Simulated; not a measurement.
# Relaxing Nb3Tl

Method: DFT PBE, scalar-relativistic, plane waves, PAW. Cutoff 420 eV, Γ-centred k mesh, Gaussian smearing, no spin polarisation in the final step.

This is the end of a relaxation of cell and atoms.

```
CELL_PARAMETERS angstrom
5.34543 0.00000 0.00000
0.00000 5.34543 0.00000
0.00000 0.00000 5.34543
ATOMIC_POSITIONS crystal
Nb 0.25000 0.00000 0.50000
Nb 0.50000 0.75000 0.00000
Nb 0.75000 0.00000 0.50000
Nb 0.50000 0.25000 0.00000
Nb 0.00000 0.50000 0.75000
Nb 0.00000 0.50000 0.25000
Tl 0.00000 0.00000 0.00000
Tl 0.50000 0.50000 0.50000
```

Formation energies are uncorrected and refer to the elements' standard structures at the same level.

What space group does it have?

Pm-3n (No. 223). Conventional cell: a = 5.345 Å. Around Nb lie 2 Nb at 2.67 Å, 4 Tl at 2.99 Å and 8 Nb at 3.27 Å; Tl is coordinated by 12 Nb at 2.99 Å.

How far does it lie from the elements in energy?

0.20 eV/atom.

Is it a metal?

Yes, bands cross the Fermi level on the 8×8×8 mesh.

The final run used a 8×8×8 mesh on its 8-atom cell and 0.10 eV smearing. The k mesh leaves about 4 meV/atom of noise in metals. Spin–orbit coupling is left out.

Cost: 3 runs of about 3.4 core-minutes in all, on Arm Neoverse N1 (shared hosts).